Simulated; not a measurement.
According to the unnamed program at the PBE level (PAW), GeO2 in the rutile structure (P4_2/mnm) relaxes to a = 4.488 Å, c = 2.905 Å. Ge has 6 nearest neighbours from 1.90 Å (octahedral); O has 3 nearest neighbours from 1.90 Å (trigonal planar). Against the elements it lies at -1.56 eV/atom, with no fitted shifts.

It is gapped at this level: 1.22 eV (direct). The valence maximum lies at Γ and the conduction minimum at Γ. Gap from PBE with spin–orbit coupling: 1.22 eV. The electron mass is 0.19, 0.22, 0.22 mₑ (principal values). The hole mass is 1.2, 1.2, 1.9 mₑ (principal values).

An equation-of-state fit gives a bulk modulus of 188 GPa.

Measured, for comparison: gap (eV) 4.68 [direct (forbidden), UV absorption; temperature not stated; as given in Kelsey A. Mengle, Sieun Chae, Emmanouil Kioupakis, Journal of Applied Physics (2019), arXiv:1905.10301] against 1.22 (1.22 with spin–orbit coupling); a (Å) 4.397 [temperature not stated; as given in Shoichiro Saito, Tomoya Ono, Japanese Journal of Applied Physics (2011), arXiv:1008.4998] against 4.488; c (Å) 2.862 [room temperature; as given in Zenji Hiroi, Progress in Solid State Chemistry (2015), arXiv:1503.02262] against 2.905. The calculation is for a static lattice.

The cell was relaxed with PBE under the symmetry of its start. The references are the lowest solids computed at this level, not always the standard phases (solids in place of the gases). Scalar-relativistic: spin–orbit coupling is off unless named, which matters more the heavier the elements.

Potentials: the earlier of the program's two PAW sets.
